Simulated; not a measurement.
**Bulk modulus B0 of some bcc solids**

Method: r²SCAN0 (plane waves, PAW). References are measured values corrected to a static lattice.

Values in GPa.

```csv
solid,reference,r²SCAN0,error (%)
bcc V,161,211,+31
bcc Na,7.9,7.47,-5.4
bcc Ta,198,195,-1.5
bcc Mo,265 (265–278),300,+13.2
bcc Cs,2.11 (2.11–2.35),1.89,-10.4
bcc W,312 (300–328),345,+10.6
```

Over these 6 solids the mean error is +6.2 %, the mean absolute error 12.0 % (median 10.5 %), and the worst case bcc V at +31 %; the value is above the reference in 3 of 6 cases.

All these references are brought to a static lattice.

Spin–orbit coupling is left out, also for the solids with elements from indium on (bcc Ta, bcc Cs, bcc W); its size isn't shown.

Exact exchange on metals is sensitive to the k mesh. The energy–volume fit of bcc Ta is noisy: it gives a pressure derivative of B0 of −1.7, where a fit of the pressures gives 3.6. Both fits give 195 GPa, but the small error of bcc Ta isn't firm.

Brackets give the range of the sources taken for a reference, where it is wide; it can hold other temperatures.

Differences are worked out from the printed values.

Each level is taken at its own relaxed cell. The program's density-functional and Hartree–Fock values are scalar-relativistic unless marked +SOC, with PAW data made under PBE.

The program's runs of these crystals have no spin polarisation. Meta-GGAs and exact exchange favour moments, which can bear on bcc V.

Not in this set, of the bcc solids with a reference value in our tables and a result at some level: 4 for no value at r²SCAN0 (not run, a failed fit, an unstable or unbound cell, or a value held back for tests); 2 for sources at odds; 1 for a run that failed a test (r²SCAN0). These can be a level's best or worst cases. Solids without a released value at any level aren't counted. Layered and molecular crystals are counted apart. The metals Ce to Yb are counted apart.

References as tabulated in Levämäki et al. (2014), arXiv:1402.3671; doi:10.1021/acs.jctc.3c00612; Mejia-Rodriguez and Trickey (2018), arXiv:1807.09216.

The program is an electronic-structure code.
